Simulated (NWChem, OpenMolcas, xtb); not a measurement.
# C2HF3 (trifluoroethylene): the dipole moment, rung by rung

The species is C2HF3 (6 atoms), meant as a singlet with charge 0. SMILES: `FC=C(F)F`. Geometry: relaxed at PBE0-D4/def2-TZVP.

Each level gives the dipole moment (D). The values are calculated.

**What was measured.** NIST CCCBDB; in doubt, as an older value, an estimate or one at odds with other calculations gives the dipole moment of the gas as 1.40 D.

| level | kind | program | value (D) | computed − measured | CPU time |
| --- | --- | --- | --- | --- | --- |
| GFN2-xTB | semi-empirical | xtb | 1.82 | +0.42 | — |
| HF/def2-SVPD | Hartree–Fock | NWChem | 1.50 | +0.10 | 22 s |
| SVWN5/def2-SVPD | LDA | OpenMolcas | 1.21 | -0.19 | — |
| BLYP/def2-SVPD | GGA | OpenMolcas | 1.19 | -0.21 | — |
| r2SCAN/def2-SVPD | meta-GGA | OpenMolcas | 1.20 | -0.20 | — |
| M06-2X/def2-SVPD | hybrid meta-GGA | NWChem | 1.36 | -0.04 | 25 s |
| CAM-B3LYP/def2-SVPD | range-separated hybrid | NWChem | 1.34 | -0.06 | 1.9 min |

Nearest: M06-2X/def2-SVPD (-0.04 D); farthest: GFN2-xTB (+0.42 D). The measured dipole is a vibrational average, so differences of a few hundredths of a debye mean little. Computed less measured by kind, in D (of the ab initio rows, those in def2-SVPD): semi-empirical +0.42; Hartree–Fock +0.10; LDA -0.19; GGA -0.21; meta-GGA -0.20; global hybrid -0.04; range-separated hybrid -0.06. Magnitudes only. Times are those of the runs behind each value, whatever else they computed, on shared processors of several kinds: orders of magnitude only.

Hardware for the timed runs behind this: one thread of various AMD EPYC, Arm Neoverse and Intel Xeon processors. The hosts were shared with other jobs.
